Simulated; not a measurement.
# BeBH (singlet): one geometry, many settings at distance B1–Be2 = 2.042 Å

What do other methods and options give for BeBH (singlet) at this geometry, and how long do they take?

Computed with an electronic-structure code, Gaussian basis. Level: the settings change from run to run.

52 further runs of the same task are left out: 33 for a known fault of the program, 13 that didn't finish, 6 set aside as unsound or not needed. Runs told in other sessions of the task aren't counted.

## (1) The geometry

The geometry derives from a PBE0/def2-TZVP stationary point (not a proven minimum). One bond is set to the value named and the two fragments are kept rigid.

3 atoms, charge 0, spin multiplicity 1.

Atoms are counted from 1 here; the program's logs count them from 0.

Bond lengths: B1–Be2 2.042 Å, Be2–H3 1.345 Å. Angles: B1–Be2–H3 180.0°.

## (2) NEVPT2(6,4)/6-31G*

Contents of in.yaml:

```yaml
crystal:
  periodic: [false, false, false]
  atoms:
    - {symbol: B, position_ang: [0.000000, 0.000000, 1.809825]}
    - {symbol: Be, position_ang: [0.000000, 0.000000, -0.232573]}
    - {symbol: H, position_ang: [0.000000, 0.000000, -1.577252]}
basis:
  gaussian: {orbitals: "6-31G*", fitting: {mean_field: def2-universal-jkfit}}
correlation: {method: sc_nevpt2, electrons: valence, active_space: {window: {electrons: 6, orbitals: 4}, states: [{multiplicity: 1, weights: [0.5, 0.5]}]}}
```

Command:

```sh
$ dft run in.yaml --threads 1 --pin off --events-out ev --progress --plain --max-ram 2393MiB
```

Output:

```text
Functional definition: HF
  name "HF"
  cite "Fock, Z. Phys. 61, 126 (1930) doi:10.1007/BF01340294"
  parent pbe
  exchange = exact_x
  correlation = 0
144 factors; integrals over basis functions are off by at most 4.2e-1 eV
mean field evaluation 1: about -1079.6825 eV, gradient 1.1e1 eV
mean field evaluation 2: about -1080.5834 eV, gradient 3.7e0 eV
mean field evaluation 4: about -1080.7083 eV, gradient 1.9e-1 eV
mean field evaluation 8: about -1074.2670 eV, gradient 8.7e0 eV
mean field evaluation 16: about -1077.7399 eV, gradient 5.8e0 eV
mean field evaluation 32: about -1077.9283 eV, gradient 2.0e-1 eV
mean field -1080.70880856 eV, -39.7153161838 hartree, gradient 4.5e-7 eV, S^2 0.000000; 5 other end points of the search recorded, 0 dependent functions left out; unrestricted orbitals would lower it
reference -1080.70880856 eV, -39.7153161838 hartree; 5, 5 occupied and 27, 27 virtual orbitals, 144 factors
state -1081.01348210 eV, -39.7265127300 hartree
state -1079.78145416 eV, -39.6812365381 hartree
state -1081.01348210 eV, -39.7265127300 hartree; corrected -1082.87854904 eV, -39.7950526756 hartree
state -1079.78145416 eV, -39.6812365381 hartree; corrected -1081.76839910 eV, -39.7542554180 hartree
Total energy: -1082.32347407 eV, -39.7746540468 hartree
```

Wall time 0.21 s (1 thread of Intel Xeon at 2.60GHz, shared host).

From the report: 10 determinants; active occupations (of the averaged states) 2.00, 1.99, 1.48, 0.53.

## (3) CASSCF(6,6)/cc-pVDZ

Contents of in.yaml:

```yaml
crystal:
  periodic: [false, false, false]
  atoms:
    - {symbol: B, position_ang: [0.000000, 0.000000, 1.809825]}
    - {symbol: Be, position_ang: [0.000000, 0.000000, -0.232573]}
    - {symbol: H, position_ang: [0.000000, 0.000000, -1.577252]}
basis:
  gaussian: {orbitals: cc-pVDZ}
correlation: {active_space: {window: {electrons: 6, orbitals: 6}, states: [{multiplicity: 1, weights: [0.5, 0.5, 0.5]}], root: 1}}
output: {forces: true}
```

The command is unchanged.

Output, cut to the lines that bear on the results:

```text
Functional definition: HF
  name "HF"
  cite "Fock, Z. Phys. 61, 126 (1930) doi:10.1007/BF01340294"
  parent pbe
[...]
576 factors; integrals over basis functions are off by at most 2.0e-7 eV
[...]
mean field -1080.97105141 eV, -39.7249534307 hartree, gradient 2.0e-6 eV, S^2 0.000000; 5 other end points of the search recorded, 0 dependent functions left out
reference -1080.97105141 eV, -39.7249534307 hartree; 5, 5 occupied and 28, 28 virtual orbitals, 576 factors
state -1081.81427646 eV, -39.7559413799 hartree
state -1080.90845714 eV, -39.7226531338 hartree
state -1080.90845714 eV, -39.7226531338 hartree
[...]
Total energy: -1080.90845714 eV, -39.7226531338 hartree
Atom 0 at     0.000000     0.000000     1.809825 Å, force     0.000000    -0.000000    -1.161653 eV/Å
Atom 1 at     0.000000     0.000000    -0.232573 Å, force    -0.000000     0.000000     0.996199 eV/Å
Atom 2 at     0.000000     0.000000    -1.577252 Å, force     0.000000     0.000000     0.165454 eV/Å
Dipole moment:     0.000000     0.000000    -0.177030 e Å
```

Run time: 1.9 s. Hardware: 1 thread of Intel Xeon at 2.60GHz, shared host.

From the report: 400 determinants; active occupations (of the averaged states) 2.00, 1.94, 1.31, 0.36, 0.36, 0.02.

## (4) BCCD(T) on UHF/def2-mTZVP

Contents of in.yaml:

```yaml
crystal:
  periodic: [false, false, false]
  atoms:
    - {symbol: B, position_ang: [0.000000, 0.000000, 1.809825]}
    - {symbol: Be, position_ang: [0.000000, 0.000000, -0.232573]}
    - {symbol: H, position_ang: [0.000000, 0.000000, -1.577252]}
basis:
  gaussian: {orbitals: def2-mTZVP}
magnetization: {spin_polarized: true, initial_magnetization: 0}
correlation: {method: bccd_t, electrons: outside_noble_gas}
output: {forces: true}
```

Same command.

Output, cut to the lines that bear on the results:

```text
Functional definition: HF
  name "HF"
  cite "Fock, Z. Phys. 61, 126 (1930) doi:10.1007/BF01340294"
  parent pbe
[...]
356 factors; integrals over basis functions are off by at most 2.0e-4 eV
[...]
mean field -1081.40711724 eV, -39.7409785544 hartree, gradient 1.9e-6 eV, S^2 0.785714; 20 other end points of the search recorded, 0 dependent functions left out
determinant -1081.40711724 eV, -39.7409785544 hartree, with singles and doubles -1083.73380758 eV, -39.8264828473 hartree
determinant -1080.91834308 eV, -39.7230164356 hartree, with singles and doubles -1083.33493381 eV, -39.8118245066 hartree
determinant -1079.17887225 eV, -39.6590920616 hartree, with singles and doubles -1081.85403364 eV, -39.7574024291 hartree
determinant -1078.19285991 eV, -39.6228567762 hartree, with singles and doubles -1081.04954498 eV, -39.7278380165 hartree
[...]
determinant -1080.91834308 eV, -39.7230164356 hartree, with singles and doubles -1083.37432237 eV, -39.8132720098 hartree
2 core orbitals not correlated: weight in the atoms' cores, before any rotation towards them, 1.000 or more for the frozen orbitals, at most 0.000 for the correlated occupied ones
reference -1081.40711724 eV, -39.7409785544 hartree; 3, 3 occupied and 28, 28 virtual orbitals, 356 factors
second order -1.60142804 eV of doubles, -0.00000000 eV of singles
cycle   1  -2.41260728 eV  change   -6.3e-2 eV  update   2.9e-2
[...]
cycle  38  -2.34432821 eV  change    5.0e-7 eV  update   4.5e-7
perturbative correction -0.06715374 eV, -0.0024678544 hartree
[...]
Total energy: -1083.81859919 eV, -39.8295988815 hartree
Atom 0 at     0.000000     0.000000     1.809825 Å, force    -0.000001     0.000000    -0.089671 eV/Å
Atom 1 at     0.000000     0.000000    -0.232573 Å, force     0.000001    -0.000000     0.385050 eV/Å
Atom 2 at     0.000000     0.000000    -1.577252 Å, force    -0.000000    -0.000000    -0.295379 eV/Å
Dipole moment:     0.000000    -0.000000    -0.258101 e Å
```

It took 5.5 s on 1 thread of Intel Xeon at 2.60GHz, shared host.

From the report: ⟨S²⟩ of the determinant 0.786 (pure singlet: 0.00); correlation -2.4115 eV; largest double amplitude 0.08. The determinant of BCCD(T) (⟨S²⟩ 0.79) is far from a pure spin state, so its energy mixes those of several spin states; that is harmless only where they are near-degenerate.

## (5) NEVPT2(4,5)/def2-mTZVP

in.yaml, as its differences from that of step 4:

```diff
@@ -8,4 +8,3 @@
   gaussian: {orbitals: def2-mTZVP}
-magnetization: {spin_polarized: true, initial_magnetization: 0}
-correlation: {method: bccd_t, electrons: outside_noble_gas}
+correlation: {method: sc_nevpt2, electrons: outside_noble_gas, active_space: {window: {electrons: 4, orbitals: 5}}}
 output: {forces: true}
```

Launched as before.

Output, cut to the lines that bear on the results:

```text
Functional definition: HF
  name "HF"
  cite "Fock, Z. Phys. 61, 126 (1930) doi:10.1007/BF01340294"
  parent pbe
[...]
356 factors; integrals over basis functions are off by at most 2.0e-4 eV
[...]
mean field -1080.95852613 eV, -39.7244931351 hartree, gradient 2.4e-6 eV, S^2 0.000000; 5 other end points of the search recorded, 0 dependent functions left out; unrestricted orbitals would lower it
reference -1080.95852613 eV, -39.7244931351 hartree; 5, 5 occupied and 28, 28 virtual orbitals, 356 factors
state -1082.29664051 eV, -39.7736679316 hartree
state -1082.29664051 eV, -39.7736679316 hartree; corrected -1083.32555593 eV, -39.8114798761 hartree
state -1082.28784525 eV, -39.7733447119 hartree
state -1082.28784525 eV, -39.7733447119 hartree; corrected -1083.27692887 eV, -39.8096928646 hartree
state -1082.29664051 eV, -39.7736679316 hartree; corrected -1083.32555593 eV, -39.8114798761 hartree
[...]
Total energy: -1083.32555593 eV, -39.8114798761 hartree
Atom 0 at     0.000000     0.000000     1.809825 Å, force    -0.000000    -0.000000     0.079308 eV/Å
Atom 1 at     0.000000     0.000000    -0.232573 Å, force    -0.000000     0.000000     0.041466 eV/Å
Atom 2 at     0.000000     0.000000    -1.577252 Å, force     0.000000    -0.000000    -0.120774 eV/Å
Dipole moment:    -0.000000    -0.000000    -0.248740 e Å
```

Wall time 1.1 s (1 thread of Intel Xeon at 2.60GHz, shared host).

From the report: 28 determinants; active occupations 1.97, 1.86, 0.07, 0.07, 0.02.

## (6) MRCISD+Q(relaxed)(4,6)/6-31G*

Contents of in.yaml:

```yaml
crystal:
  periodic: [false, false, false]
  atoms:
    - {symbol: B, position_ang: [0.000000, 0.000000, 1.809825]}
    - {symbol: Be, position_ang: [0.000000, 0.000000, -0.232573]}
    - {symbol: H, position_ang: [0.000000, 0.000000, -1.577252]}
basis:
  gaussian: {orbitals: "6-31G*"}
correlation: {method: fic_mrcisd_q_relaxed, electrons: outside_noble_gas, active_space: {window: {electrons: 4, orbitals: 6}, states: [{multiplicity: 1, weights: [1, 0.5]}]}}
```

Same command.

Output, cut to the lines that bear on the results:

```text
Functional definition: HF
  name "HF"
  cite "Fock, Z. Phys. 61, 126 (1930) doi:10.1007/BF01340294"
  parent pbe
[...]
538 factors; integrals over basis functions are off by at most 2.3e-7 eV
[...]
mean field -1080.70823034 eV, -39.7152949345 hartree, gradient 8.3e-7 eV, S^2 0.000000; 5 other end points of the search recorded, 0 dependent functions left out; unrestricted orbitals would lower it
reference -1080.70823034 eV, -39.7152949345 hartree; 5, 5 occupied and 27, 27 virtual orbitals, 538 factors
state -1082.21649782 eV, -39.7707227423 hartree
state -1080.73873642 eV, -39.7164160125 hartree
contracted CI cycle   1: correlation 0.00000000 eV, 0.0000000000 hartree, residual 9.13e0 eV
contracted CI cycle   2: correlation -1.55562601 eV, -0.0571682013 hartree, residual 2.19e0 eV
contracted CI cycle   3: correlation -1.64962547 eV, -0.0606226177 hartree, residual 9.16e-1 eV
[...]
contracted CI cycle   5: correlation -1.96328437 eV, -0.0721493700 hartree, residual 3.31e-1 eV
contracted CI cycle   6: correlation -1.96688639 eV, -0.0722817417 hartree, residual 1.93e-1 eV
contracted CI cycle   7: correlation -1.96798229 eV, -0.0723220153 hartree, residual 1.07e-1 eV
contracted CI cycle   8: correlation -1.96827530 eV, -0.0723327831 hartree, residual 5.26e-2 eV
contracted CI cycle   9: correlation -1.96835452 eV, -0.0723356945 hartree, residual 2.88e-2 eV
contracted CI cycle  10: correlation -1.96837616 eV, -0.0723364897 hartree, residual 1.43e-2 eV
contracted CI cycle  11: correlation -1.96838150 eV, -0.0723366859 hartree, residual 6.36e-3 eV
contracted CI cycle  12: correlation -1.96838238 eV, -0.0723367181 hartree, residual 2.77e-3 eV
contracted CI cycle  13: correlation -1.96838253 eV, -0.0723367239 hartree, residual 1.10e-3 eV
state -1080.73873642 eV, -39.7164160125 hartree; corrected -1082.82139874 eV, -39.7929524410 hartree
Total energy: -1083.58620105 eV, -39.8210584076 hartree
```

Run time: 4.1 s. Hardware: 1 thread of Intel Xeon at 2.60GHz, shared host.

From the report: 117 determinants; active occupations (of the averaged states) 1.93, 1.58, 0.39, 0.06, 0.02, 0.01.

## (7) BCCD on RHF/cc-pVDZ

Contents of in.yaml:

```yaml
crystal:
  periodic: [false, false, false]
  atoms:
    - {symbol: B, position_ang: [0.000000, 0.000000, 1.809825]}
    - {symbol: Be, position_ang: [0.000000, 0.000000, -0.232573]}
    - {symbol: H, position_ang: [0.000000, 0.000000, -1.577252]}
basis:
  gaussian: {orbitals: cc-pVDZ}
magnetization: {spin_polarized: false}
correlation: {method: bccd, electrons: all}
output: {forces: true}
```

The command is unchanged.

Output, cut to the lines that bear on the results:

```text
Functional definition: HF
  name "HF"
  cite "Fock, Z. Phys. 61, 126 (1930) doi:10.1007/BF01340294"
  parent pbe
[...]
307 factors; integrals over basis functions are off by at most 9.0e-4 eV
[...]
mean field -1080.97101612 eV, -39.7249521338 hartree, gradient 5.1e-6 eV, S^2 0.000000; 5 other end points of the search recorded, 0 dependent functions left out; unrestricted orbitals would lower it
determinant -1080.97101612 eV, -39.7249521338 hartree, with singles and doubles -1084.48059753 eV, -39.8539268718 hartree
determinant -1078.25502766 eV, -39.6251413992 hartree, with singles and doubles -1081.83297410 eV, -39.7566285053 hartree
reference -1080.97101612 eV, -39.7249521338 hartree; 5, 5 occupied and 28, 28 virtual orbitals, 307 factors
second order -2.47258322 eV of doubles, -0.00000000 eV of singles
cycle   1  -3.47465396 eV  change   -8.5e-2 eV  update   1.8e-2
[...]
cycle  14  -3.48280229 eV  change    1.3e-7 eV  update   1.4e-6
[...]
Total energy: -1084.45381841 eV, -39.8529427574 hartree
Atom 0 at     0.000000     0.000000     1.809825 Å, force    -0.000000     0.000000     0.013750 eV/Å
Atom 1 at     0.000000     0.000000    -0.232573 Å, force    -0.000000    -0.000000     0.008559 eV/Å
Atom 2 at     0.000000     0.000000    -1.577252 Å, force     0.000000     0.000000    -0.022309 eV/Å
Dipole moment:    -0.000000    -0.000000    -0.253956 e Å
```

Wall time 0.97 s (1 thread of Intel Xeon at 2.60GHz, shared host).

From the report: correlation -3.4828 eV; largest double amplitude 0.09.

## (8) HF/cc-pVDZ

Contents of in.yaml:

```yaml
crystal:
  periodic: [false, false, false]
  atoms:
    - {symbol: B, position_ang: [0.000000, 0.000000, 1.809825]}
    - {symbol: Be, position_ang: [0.000000, 0.000000, -0.232573]}
    - {symbol: H, position_ang: [0.000000, 0.000000, -1.577252]}
basis:
  gaussian: {orbitals: cc-pVDZ, fitting: {mean_field: def2-universal-jkfit}}
magnetization: {spin_polarized: true, initial_magnetization: 0}
hamiltonian: {xc: hf}
output: {orbitals: {seedname: orbitals}}
```

The command is unchanged.

Output:

```text
Functional definition: HF
  name "HF"
  cite "Fock, Z. Phys. 61, 126 (1930) doi:10.1007/BF01340294"
  parent pbe
  exchange = exact_x
  correlation = 0
144 factors; integrals over basis functions are off by at most 3.9e-1 eV
mean field evaluation 1: about -1079.9803 eV, gradient 7.4e0 eV
mean field evaluation 2: about -1080.8384 eV, gradient 2.5e0 eV
mean field evaluation 4: about -1080.9715 eV, gradient 1.6e-1 eV
mean field evaluation 8: about -1081.1253 eV, gradient 9.5e-1 eV
mean field evaluation 16: about -1079.9803 eV, gradient 7.4e0 eV
mean field evaluation 32: about -1081.0663 eV, gradient 8.1e-1 eV
mean field evaluation 64: about -1080.6576 eV, gradient 3.8e0 eV
mean field evaluation 96: about -1079.4655 eV, gradient 5.0e0 eV
mean field -1081.50471317 eV, -39.7445651386 hartree, gradient 2.1e-5 eV, S^2 0.839183; 11 other end points of the search recorded, 0 dependent functions left out
reference -1081.50471317 eV, -39.7445651386 hartree; 5, 5 occupied and 28, 28 virtual orbitals, 144 factors
Total energy: -1081.50471317 eV, -39.7445651386 hartree
```

It took 0.39 s on 1 thread of Intel Xeon at 2.60GHz, shared host.

From the report: ⟨S²⟩ of the determinant 0.839 (pure singlet: 0.00). The determinant of HF (⟨S²⟩ 0.84) is far from a pure spin state, so its energy mixes those of several spin states; that is harmless only where they are near-degenerate.

## (9) NEVPT2(2,5)/cc-pVDZ

Contents of in.yaml:

```yaml
crystal:
  periodic: [false, false, false]
  atoms:
    - {symbol: B, position_ang: [0.000000, 0.000000, 1.809825]}
    - {symbol: Be, position_ang: [0.000000, 0.000000, -0.232573]}
    - {symbol: H, position_ang: [0.000000, 0.000000, -1.577252]}
basis:
  gaussian: {orbitals: cc-pVDZ}
correlation: {method: sc_nevpt2, electrons: outside_noble_gas, active_space: {window: {electrons: 2, orbitals: 5}}}
```

Same command.

Output:

```text
Functional definition: HF
  name "HF"
  cite "Fock, Z. Phys. 61, 126 (1930) doi:10.1007/BF01340294"
  parent pbe
  exchange = exact_x
  correlation = 0
307 factors; integrals over basis functions are off by at most 9.0e-4 eV
mean field evaluation 1: about -1079.9297 eV, gradient 1.0e1 eV
mean field evaluation 2: about -1079.9632 eV, gradient 1.1e1 eV
mean field evaluation 4: about -1080.9604 eV, gradient 9.1e-1 eV
mean field evaluation 8: about -1080.9710 eV, gradient 1.3e-3 eV
mean field evaluation 16: about -1078.2619 eV, gradient 7.7e-2 eV
mean field evaluation 32: about -1078.4724 eV, gradient 1.6e0 eV
mean field evaluation 64: about -1078.2550 eV, gradient 9.3e-6 eV
mean field -1080.97101612 eV, -39.7249521338 hartree, gradient 5.1e-6 eV, S^2 0.000000; 5 other end points of the search recorded, 0 dependent functions left out; unrestricted orbitals would lower it
reference -1080.97101612 eV, -39.7249521338 hartree; 5, 5 occupied and 28, 28 virtual orbitals, 307 factors
state -1082.19821001 eV, -39.7700506774 hartree
state -1082.19821001 eV, -39.7700506774 hartree; corrected -1083.75343851 eV, -39.8272042708 hartree
Total energy: -1083.75343851 eV, -39.8272042708 hartree
```

Wall time 0.72 s (1 thread of Intel Xeon at 2.60GHz, shared host).

From the report: 11 determinants; active occupations 1.85, 0.07, 0.07, 0.01, 0.00.

## (10) CCSD on UHF/x2c-TZVPPall

Contents of in.yaml:

```yaml
crystal:
  periodic: [false, false, false]
  atoms:
    - {symbol: B, position_ang: [0.000000, 0.000000, 1.809825]}
    - {symbol: Be, position_ang: [0.000000, 0.000000, -0.232573]}
    - {symbol: H, position_ang: [0.000000, 0.000000, -1.577252]}
basis:
  gaussian: {orbitals: x2c-TZVPPall}
magnetization: {spin_polarized: true, initial_magnetization: 0}
hamiltonian: {pseudopotentials: {relativity: none}}
correlation: {method: ccsd, electrons: outside_noble_gas}
accuracy: high
output: {forces: true}
```

Launched as before.

Output, cut to the lines that bear on the results:

```text
Functional definition: HF
  name "HF"
  cite "Fock, Z. Phys. 61, 126 (1930) doi:10.1007/BF01340294"
  parent pbe
[...]
936 factors; integrals over basis functions are off by at most 3.4e-9 eV
[...]
mean field -1081.62375630 eV, -39.7489398930 hartree, gradient 1.8e-8 eV, S^2 0.843811; 20 other end points of the search recorded, 0 dependent functions left out
determinant -1081.62375630 eV, -39.7489398930 hartree, with singles and doubles -1084.88543641 eV, -39.8688044262 hartree
determinant -1081.17209996 eV, -39.7323418286 hartree, with singles and doubles -1084.47115780 eV, -39.8535799681 hartree
determinant -1079.50687371 eV, -39.6711458927 hartree, with singles and doubles -1083.06088595 eV, -39.8017534338 hartree
determinant -1078.44643265 eV, -39.6321754027 hartree, with singles and doubles -1082.32494015 eV, -39.7747079242 hartree
[...]
2 core orbitals not correlated: weight in the atoms' cores, before any rotation towards them, 1.000 or more for the frozen orbitals, at most 0.000 for the correlated occupied ones
reference -1081.62375630 eV, -39.7489398930 hartree; 3, 3 occupied and 59, 59 virtual orbitals, 936 factors
second order -2.31737821 eV of doubles, -0.00000000 eV of singles
cycle   1  -3.21620190 eV  change   -8.1e-7 eV  update   6.3e-6
[...]
cycle  29  -3.21620649 eV  change   2.0e-10 eV  update  1.2e-10
[...]
WARN: the results are in doubt because the basis set is contracted for relativity, which is off
Total energy: -1084.83996278 eV, -39.8671333013 hartree
Atom 0 at     0.000000     0.000000     1.809825 Å, force    -0.000000     0.000000    -0.331628 eV/Å
Atom 1 at     0.000000     0.000000    -0.232573 Å, force     0.000000    -0.000000     0.254983 eV/Å
Atom 2 at     0.000000     0.000000    -1.577252 Å, force    -0.000000    -0.000000     0.076646 eV/Å
Dipole moment:     0.000000     0.000000    -0.243604 e Å
In doubt: the basis set is contracted for relativity, which is off
```

It took 27 s on 1 thread of Intel Xeon at 2.60GHz, shared host; peak memory 0.46 GiB.

From the report: ⟨S²⟩ of the determinant 0.844 (pure singlet: 0.00); correlation -3.2162 eV; T1 0.106; largest double amplitude 0.08. The determinant of CCSD (⟨S²⟩ 0.84) is far from a pure spin state, so its energy mixes those of several spin states; that is harmless only where they are near-degenerate. Mind the lines of doubt at the end of the log.

## (11) The runs in one table

Where basis and cores are those of an earlier FCI/cc-pVDZ run (-1084.5077 eV), and the records show the same count of frozen orbitals and kind of state, the miss against it is given; a blank cell means that this couldn't be shown. † marks a result that the program doubts.

```tsv
level	correlated	functions	energy (eV)	from FCI (meV)	time
NEVPT2(6,4)/6-31G* (mean of several states)	valence	32	-1082.3235		0.21 s
CASSCF(6,6)/cc-pVDZ (excited root 1 of an average)		33	-1080.9085		1.9 s
BCCD(T) on UHF/def2-mTZVP	outside noble gas	33	-1083.8186		5.5 s
NEVPT2(4,5)/def2-mTZVP	outside noble gas	33	-1083.3256		1.1 s
MRCISD+Q(relaxed)(4,6)/6-31G* (mean of several states)	outside noble gas	32	-1083.5862		4.1 s
BCCD on RHF/cc-pVDZ	all	33	-1084.4538		0.97 s
HF/cc-pVDZ		33	-1081.5047	3003.0	0.39 s
NEVPT2(2,5)/cc-pVDZ	outside noble gas	33	-1083.7534	754.2	0.72 s
CCSD on UHF/x2c-TZVPPall †	outside noble gas	64	-1084.8400		27 s
```

## (12) Results

| quantity | value |
| --- | --- |
| runs | 9 |
| quickest | NEVPT2(6,4)/6-31G* (mean of several states), 0.21 s |
| slowest | CCSD on UHF/x2c-TZVPPall †, 27 s |

**Reading.** Total energies in different bases, with other cores or another treatment of relativity can't be set against each other. CCSD on UHF/x2c-TZVPPall † took 129 times as long as NEVPT2(6,4)/6-31G* (mean of several states); the jobs differ in more than the method. Hartree-Fock, CASSCF and CASCI lack dynamic correlation by design.
